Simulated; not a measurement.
# VPt$_{2}$: computed property card

VPt₂:
```yaml
crystal:
  lattice:
    - [-1.35371, 1.89224, 4.15008]
    - [1.35371, -1.89224, 4.15008]
    - [1.35371, 1.89224, -4.15008]
  atoms:
    - { symbol: V, position: [0.00000, 0.00000, 0.00000] }
    - { symbol: Pt, position: [0.66079, 0.66079, 0.00000] }
    - { symbol: Pt, position: [0.33921, 0.33921, 0.00000] }
```

Space group Immm (No. 71); conventional cell a = 2.7074 Å, b = 3.7845 Å, c = 8.3002 Å, α = 90.00°, β = 90.00°, γ = 90.00°.

Method: PBEsol in a plane-wave PAW code. Geometry: relaxed at this level of theory. Other levels are named where they apply.

**Cell and energy**

| Property | Value |
|---|---|
| Volume per atom | 14.17 Å³ |
| Density | 17.23 g/cm³ |
| Formation energy from the elements (no fitted shifts) | -0.58 eV/atom |

**Electronic structure**

| Property | Result |
|---|---|
| Electronic character | metallic (no gap) |
| Density of states at the Fermi level | 0.68 states/eV per atom (mean over ±0.08 eV) |
| Gap with spin–orbit coupling | none (metallic) |

**Mechanics**

| Item | Value |
|---|---|
| Bulk modulus (Birch–Murnaghan fit) | 277 GPa |
| Pressure derivative B′ | 5.0 |

**Phonons**

| Quantity | Value |
|---|---|
| Highest zone-centre frequency | 232 cm⁻¹ |
| Zone-centre stability | no imaginary mode at Γ |

Measured values beside these (the calculation is for a static lattice, so differences also hold thermal and zero-point effects unless the basis says static lattice):

```tsv
quantity	measured	PBEsol	basis and source
ΔH_f (eV/atom)	-0.39	-0.58	room temperature; 298 K; as given in Amanda Wang, Ryan Kingsbury, Matthew McDermott et al., Scientific Reports (2021), doi:10.1038/s41598-021-94550-5
```

The workflow started from a Materials Project entry (that database holds measured and hypothetical structures alike); the Crystallography Open Database files this formula in space group No. 71, but the cells were not matched. Whether it is the stable phase at ambient conditions was not checked. The PBEsol relaxation kept the symmetry of its start. The run is not spin-polarised. As this level gives no gap, phonon frequencies hold no LO–TO term and depend on the k-mesh and smearing (Fermi–Dirac, 0.1 eV here). Axis ratios of metals converge slowly with the k-mesh, so a and c are less sure than the volume. The references are the lowest solids computed at this level, not always the standard phases. Spin–orbit coupling is left out wherever it is not named.

Potentials: the later of the program's two PAW sets.
